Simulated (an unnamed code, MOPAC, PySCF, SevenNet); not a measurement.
# Diamond-structure Ge, equilibrium lattice constant a

Reference value: 5.644 Å (measured, static lattice: zero-point anharmonic expansion removed; as tabulated in Mejia-Rodriguez and Trickey (2018), arXiv:1807.09216).

Question: What do MNDO semi-empirical Hartree-Fock (MOPAC), SevenNet-l3i5, PBE, r²SCAN, r²SCANh, MP2 give, and how far is each from the reference?

Answer: 
```
level (code)                                 value (Å)  error (%)
----------------------------------------  ------------  ---------
MNDO semi-empirical Hartree-Fock (MOPAC)         5.659      +0.27
SevenNet-l3i5                                    5.750      +1.88
PBE (unnamed code)                                     5.761      +2.07
r²SCAN (unnamed code)                                  5.675      +0.55
r²SCANh (unnamed code)                                 5.658      +0.25
MP2 (PySCF)                               5.652 ± 0.02      +0.14
```

MP2 (+0.14 %), r²SCANh (+0.25 %) and MNDO (+0.27 %) come nearest; MP2's bar of 0.02 Å is too wide to rank these three. PBE (+2.07 %) misses by most. Within 1 %: MNDO semi-empirical Hartree-Fock (MOPAC), r²SCAN, r²SCANh, MP2. All levels but MP2 lie above the reference; MP2's bar spans it.

A ± on a computed value is a rough bar: the spread of its extrapolation, a floor set from checks against published values, or a statistical error. MNDO semi-empirical Hartree-Fock (MOPAC): the method was fitted mainly to molecules. MNDO semi-empirical Hartree-Fock (MOPAC): the run uses a supercell at the zone centre in place of a k mesh. Cutoffs and k meshes differ between the levels. The unnamed code's density-functional and Hartree–Fock values are scalar-relativistic unless marked +SOC, with PAW data made under PBE.

Machine-learned potentials (SevenNet-l3i5) are trained on DFT data: a solid inside that data is no test of them.

Differences are worked out from the printed values.

The unnamed code is a first-principles code.
